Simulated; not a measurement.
# SiH4 (singlet): inputs that go wrong at distance Si1–H5 = 1.805 Å

2 inputs are run for SiH4 (singlet) as typed; the log has to tell whether the result can be used and what must change.

Program: an electronic-structure code, Gaussian basis. Level of theory: the settings change from run to run. These are calculated values, not measurements.

18 further runs of the same task are left out: 2 for a mislabelled method, 12 that didn't finish, 4 set aside as unsound or not needed.

## (1) The system

The geometry derives from a PBE0/def2-TZVP stationary point (not a proven minimum). One bond is set to the value named and the two fragments are kept rigid.

5 atoms, charge 0, spin multiplicity 1.

Atoms are counted from 1 here; the program's logs count them from 0.

Bond lengths: Si1–H2 1.485 Å, Si1–H3 1.485 Å, Si1–H4 1.485 Å. Angles: H2–Si1–H3 109.5°, H2–Si1–H4 109.5°, H3–Si1–H4 109.5°.

## (2) Try 1

in.yaml reads:

```yaml
crystal:
  periodic: [false, false, false]
  atoms:
    - {symbol: Si, position_ang: [-0.005814, 0.005823, 0.005778]}
    - {symbol: H, position_ang: [0.850036, 0.864568, 0.862608]}
    - {symbol: H, position_ang: [-0.865366, -0.848599, 0.863223]}
    - {symbol: H, position_ang: [-0.860543, 0.861358, -0.855372]}
    - {symbol: H, position_ang: [1.037870, -1.039593, -1.031456]}
basis:
  gaussian: {orbitals: cc-pVDZ}
magnetization: {spin_polarized: false}
correlation: {method: ccsd_t, frozen_orbitals: {Si: 0}}
output: {forces: true}
```

Command:

```sh
dft run in.yaml --threads 1 --pin off --events-out ev --progress --plain --max-ram 2393MiB
```

Standard output:

```text
Functional definition: HF
  name "HF"
  cite "Fock, Z. Phys. 61, 126 (1930) doi:10.1007/BF01340294"
  parent pbe
  exchange = exact_x
  correlation = 0
Error: "frozen_orbitals" has no count for H
```

It took 0.03 s on 1 thread of Intel Xeon 6975P-C, shared host.

**Diagnosis.** The run was refused. The frozen-orbital counts are incomplete or too large. To mend it, leave frozen_orbitals out, or give each element a count that its core has.

## (3) Try 2

in.yaml reads:

```yaml
crystal:
  periodic: [false, false, false]
  atoms:
    - {symbol: Si, position_ang: [-0.005814, 0.005823, 0.005778]}
    - {symbol: H, position_ang: [0.850036, 0.864568, 0.862608]}
    - {symbol: H, position_ang: [-0.865366, -0.848599, 0.863223]}
    - {symbol: H, position_ang: [-0.860543, 0.861358, -0.855372]}
    - {symbol: H, position_ang: [1.037870, -1.039593, -1.031456]}
basis:
  gaussian: {orbitals: 6-31G}
correlation: {method: fic_mrcisd_q, electrons: all, active_space: {window: {electrons: 2, orbitals: 2}, states: [{multiplicity: 1, weights: [0]}]}}
accuracy: high
```

Same command.

Standard output:

```text
Error: set 0 asks for 1 states and needs as many positive weights; it has [0.0]
```

Wall time 0.03 s (1 thread of Intel Xeon 6975P-C, shared host).

Diagnosis: The run was refused. The list of states asked for (weights, spin or count) can't be met. Fix: mend what the message names.

## (4) Summary

| try | level | ended | cause | time |
| --- | --- | --- | --- | --- |
| 1 | CCSD(T) on RHF/cc-pVDZ | refused | the frozen-orbital counts are incomplete or too large | 0.03 s |
| 2 | MRCISD+Q(2,2)/6-31G | refused | the list of states asked for (weights, spin or count) can't be met | 0.03 s |

2 refused.
